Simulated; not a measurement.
**BH4 (doublet): one geometry, many settings at distance H1–H2 along a hydrogen transfer = 1.230 Å**

What do other methods and options give for BH4 (doublet) at this geometry, and how long do they take?

Program: an electronic-structure code, Gaussian basis. Level of theory: the settings change from run to run. These are calculated values, not measurements.

5 further runs of the same task are left out: 5 that didn't finish.

## 1. The geometry

The geometry derives from fragments relaxed apart (PBE0/def2-TZVP) and kept rigid, so it is no stationary point. A hydrogen atom is moved between rigid fragments.

5 atoms, charge 0, spin multiplicity 2.

Atoms are counted from 1 here; the program's logs count them from 0.

Bond lengths: H2–B3 1.251 Å, B3–H4 1.191 Å, B3–H5 1.191 Å. Angles: H2–B3–H4 115.3°, H2–B3–H5 115.3°, H4–B3–H5 129.4°.

Coordinates:

```xyz
5
BH4
H    -2.2967    0.0000    0.0000
H    -1.0667    0.0000    0.0000
B     0.1843    0.0000    0.0000
H     0.6934    0.0000    1.0770
H     0.6934    0.0000   -1.0770
```

## 2. CASSCF(3,9)/6-31G

The input, in.yaml:

```yaml
crystal:
  periodic: [false, false, false]
  atoms:
    - {symbol: H, position_ang: [-2.296708, 0.000000, 0.000000]}
    - {symbol: H, position_ang: [-1.066708, 0.000000, 0.000000]}
    - {symbol: B, position_ang: [0.184292, 0.000000, 0.000000]}
    - {symbol: H, position_ang: [0.693365, 0.000000, 1.077008]}
    - {symbol: H, position_ang: [0.693365, 0.000000, -1.077008]}
basis:
  gaussian: {orbitals: 6-31G}
magnetization: {spin_polarized: false, initial_magnetization: 1}
correlation: {active_space: {window: {electrons: 3, orbitals: 9}, states: [{multiplicity: 2, weights: [1, 1, 1]}, {multiplicity: 4, weights: [1]}]}}
scf: {lower_state_search: off}
```

Command:

```sh
$ dft run in.yaml --threads 1 --pin off --events-out ev --progress --plain --max-ram 2393MiB
```

Log:

```text
Functional definition: HF
  name "HF"
  cite "Fock, Z. Phys. 61, 126 (1930) doi:10.1007/BF01340294"
  parent pbe
  exchange = exact_x
  correlation = 0
these checks for a lower state are left out or cut short: stability, starts, cluster_reference, orbital_swaps, neighbouring_geometries, increment
386 factors; integrals over basis functions are off by at most 1.0e-7 eV
mean field evaluation 1: about -729.5565 eV, gradient 9.7e0 eV
mean field evaluation 2: about -729.5521 eV, gradient 9.7e0 eV
mean field evaluation 4: about -730.5403 eV, gradient 1.2e0 eV
mean field evaluation 8: about -730.5748 eV, gradient 4.8e-5 eV
mean field -730.57484121 eV, -26.8481302129 hartree, gradient 1.2e-6 eV, S^2 0.750000; 0 other end points of the search recorded, 0 dependent functions left out
reference -730.57484121 eV, -26.8481302129 hartree; 5, 4 occupied and 12, 13 virtual orbitals, 386 factors
state -731.11602657 eV, -26.8680184082 hartree
state -728.30818271 eV, -26.7648320495 hartree
state -724.27394563 eV, -26.6165765715 hartree
state -724.88767251 eV, -26.6391306183 hartree
Total energy: -727.14645686 eV, -26.7221394119 hartree
Checks for a lower state left out: stability, starts, cluster_reference, orbital_swaps, neighbouring_geometries, increment
```

It took 2.2 s on 1 thread of Arm Neoverse N1, shared host.

From the report: 324 determinants; active occupations (of the averaged states) 1.44, 0.80, 0.75, 0.01, 0.00, 0.00, 0.00, 0.00, 0.00.

## 3. CCSD(T) on ROHF/6-31G*

in.yaml: that of step 2 with these lines changed.

```diff
@@ -9,5 +9,6 @@
 basis:
-  gaussian: {orbitals: 6-31G}
+  gaussian: {orbitals: "6-31G*"}
 magnetization: {spin_polarized: false, initial_magnetization: 1}
-correlation: {active_space: {window: {electrons: 3, orbitals: 9}, states: [{multiplicity: 2, weights: [1, 1, 1]}, {multiplicity: 4, weights: [1]}]}}
-scf: {lower_state_search: off}
+correlation: {method: ccsd_t, electrons: valence}
+scf: {omitted_lower_state_checks: [cluster_reference]}
+output: {forces: true}
```

The command is unchanged.

Log (excerpt; [...] marks lines left out):

```text
Functional definition: HF
  name "HF"
  cite "Fock, Z. Phys. 61, 126 (1930) doi:10.1007/BF01340294"
  parent pbe
[...]
267 factors; integrals over basis functions are off by at most 7.8e-4 eV
[...]
mean field -730.91185719 eV, -26.8605153217 hartree, gradient 2.8e-6 eV, S^2 0.750000; 0 other end points of the search recorded, 0 dependent functions left out
1 core orbitals not correlated: weight in the atoms' cores, before any rotation towards them, 1.000 or more for the frozen orbitals, at most 0.000 for the correlated occupied ones
reference -730.91185719 eV, -26.8605153217 hartree; 4, 3 occupied and 18, 19 virtual orbitals, 267 factors
second order -2.10718436 eV of doubles, -0.03982682 eV of singles
cycle   1  -2.54870166 eV  change   -4.0e-1 eV  update   4.6e-2
[...]
cycle  10  -2.71674488 eV  change   -1.8e-6 eV  update   1.7e-6
perturbative correction -0.04407168 eV, -0.0016196045 hartree
[...]
Total energy: -733.67267375 eV, -26.9619734591 hartree
Atom 0 at    -2.296708     0.000000     0.000000 Å, force    -1.022746    -0.000000     0.000000 eV/Å
Atom 1 at    -1.066708     0.000000     0.000000 Å, force     1.011306     0.000000     0.000000 eV/Å
Atom 2 at     0.184292     0.000000     0.000000 Å, force    -0.752824     0.000000    -0.000000 eV/Å
Atom 3 at     0.693365     0.000000     1.077008 Å, force     0.382132    -0.000000    -0.081769 eV/Å
Atom 4 at     0.693365     0.000000    -1.077008 Å, force     0.382132     0.000000     0.081769 eV/Å
Dipole moment:     0.147581    -0.000000    -0.000000 e Å
Checks for a lower state left out: cluster_reference
```

Wall time 0.75 s (1 thread of Arm Neoverse N1, shared host).

From the report: correlation -2.7608 eV; T1 0.019; largest double amplitude 0.05.

## 4. CCSD(T)/6-31G

in.yaml: that of step 3 with these lines changed.

```diff
@@ -9,6 +9,7 @@
 basis:
-  gaussian: {orbitals: "6-31G*"}
-magnetization: {spin_polarized: false, initial_magnetization: 1}
-correlation: {method: ccsd_t, electrons: valence}
-scf: {omitted_lower_state_checks: [cluster_reference]}
+  gaussian: {orbitals: 6-31G}
+magnetization: {spin_polarized: true, initial_magnetization: 1}
+hamiltonian: {xc: {name: r2SCAN}}
+correlation: {method: ccsd_t, electrons: all}
+scf: {lower_state_search: light}
 output: {forces: true}
```

Launched as before.

Log (excerpt; [...] marks lines left out):

```text
Functional definition: r2SCAN
  name "r2SCAN"
  cite "Furness, Kaplan, Ning, Perdew & Sun, J. Phys. Chem. Lett. 11, 8208 (2020) doi:10.1021/acs.jpclett.0c02405"
  cite "Furness, Kaplan, Ning, Perdew & Sun, J. Phys. Chem. Lett. 11, 9248 (2020) doi:10.1021/acs.jpclett.0c03077"
  parent r2scan
[...]
254 factors; integrals over basis functions are off by at most 4.8e-4 eV
[...]
mean field -736.35294781 eV, -27.0604717140 hartree, gradient 3.3e-6 eV, S^2 0.754668; 0 other end points of the search recorded, 0 dependent functions left out
reference -730.52729787 eV, -26.8463830277 hartree; 5, 4 occupied and 12, 13 virtual orbitals, 254 factors
second order -1.64518310 eV of doubles, -0.08366967 eV of singles
cycle   1  -2.07301358 eV  change   -3.4e-1 eV  update   4.1e-2
[...]
cycle  10  -2.21322511 eV  change   -1.1e-6 eV  update   1.2e-6
perturbative correction -0.02757184 eV, -0.0010132465 hartree
[...]
Total energy: -732.76809483 eV, -26.9287307969 hartree
Atom 0 at    -2.296708     0.000000     0.000000 Å, force    -0.986066     0.000000    -0.000000 eV/Å
Atom 1 at    -1.066708     0.000000     0.000000 Å, force     0.771990     0.000000    -0.000000 eV/Å
Atom 2 at     0.184292     0.000000     0.000000 Å, force    -0.694313     0.000000     0.000000 eV/Å
Atom 3 at     0.693365     0.000000     1.077008 Å, force     0.454194     0.000000     0.073398 eV/Å
Atom 4 at     0.693365     0.000000    -1.077008 Å, force     0.454194    -0.000000    -0.073398 eV/Å
Dipole moment:     0.150844     0.000000    -0.000000 e Å
```

It took 2.7 s on 1 thread of Arm Neoverse N1, shared host.

From the report: ⟨S²⟩ of the determinant 0.755 (pure doublet: 0.75); correlation -2.2408 eV; T1 0.014; largest double amplitude 0.05. The orbitals are Kohn-Sham ones, so correlation energy and T1 don't compare with those on Hartree-Fock orbitals.

## 5. CISD/cc-pVTZ

The input, in.yaml:

```yaml
crystal:
  periodic: [false, false, false]
  atoms:
    - {symbol: H, position_ang: [-2.296708, 0.000000, 0.000000]}
    - {symbol: H, position_ang: [-1.066708, 0.000000, 0.000000]}
    - {symbol: B, position_ang: [0.184292, 0.000000, 0.000000]}
    - {symbol: H, position_ang: [0.693365, 0.000000, 1.077008]}
    - {symbol: H, position_ang: [0.693365, 0.000000, -1.077008]}
basis:
  gaussian: {orbitals: cc-pVTZ}
magnetization: {spin_polarized: false, initial_magnetization: 1}
correlation: {active_space: {ras: {orbitals: [3, 1, 81], electrons: 7, max_holes: 2, max_particles: 2}, fixed_orbitals: true}}
```

Same command.

Log:

```text
Functional definition: HF
  name "HF"
  cite "Fock, Z. Phys. 61, 126 (1930) doi:10.1007/BF01340294"
  parent pbe
  exchange = exact_x
  correlation = 0
473 factors; integrals over basis functions are off by at most 1.1e-3 eV
mean field evaluation 1: about -730.1682 eV, gradient 1.0e1 eV
mean field evaluation 2: about -730.1674 eV, gradient 1.0e1 eV
mean field evaluation 4: about -731.2148 eV, gradient 1.2e0 eV
mean field evaluation 8: about -731.2477 eV, gradient 9.2e-5 eV
mean field -731.24765870 eV, -26.8728557997 hartree, gradient 5.1e-6 eV, S^2 0.750000; 0 other end points of the search recorded, 0 dependent functions left out
reference -731.24765870 eV, -26.8728557997 hartree; 5, 4 occupied and 81, 82 virtual orbitals, 473 factors
state -735.11375809 eV, -27.0149323316 hartree
Total energy: -735.11375809 eV, -27.0149323316 hartree
```

Run time: 8 s. Hardware: 1 thread of Arm Neoverse N1, shared host; peak memory 0.27 GiB.

From the report: 44,770 determinants.

## 6. The runs in one table

| level | correlated | functions | energy (eV) | time |
| --- | --- | --- | --- | --- |
| CASSCF(3,9)/6-31G (mean of several states) |  | 17 | -727.1465 | 2.2 s |
| CCSD(T) on ROHF/6-31G* | valence | 23 | -733.6727 | 0.75 s |
| CCSD(T)/6-31G (on r2SCAN orbitals) | all | 17 | -732.7681 | 2.7 s |
| CISD/cc-pVTZ | outside noble gas | 86 | -735.1138 | 8 s |

## 7. What came out

| quantity | value |
| --- | --- |
| runs | 4 |
| quickest | CCSD(T) on ROHF/6-31G*, 0.75 s |
| slowest | CISD/cc-pVTZ, 8 s |

**Reading.** Total energies in different bases, with other cores or another treatment of relativity can't be set against each other. CISD/cc-pVTZ took 11 times as long as CCSD(T) on ROHF/6-31G*; the jobs differ in more than the method.
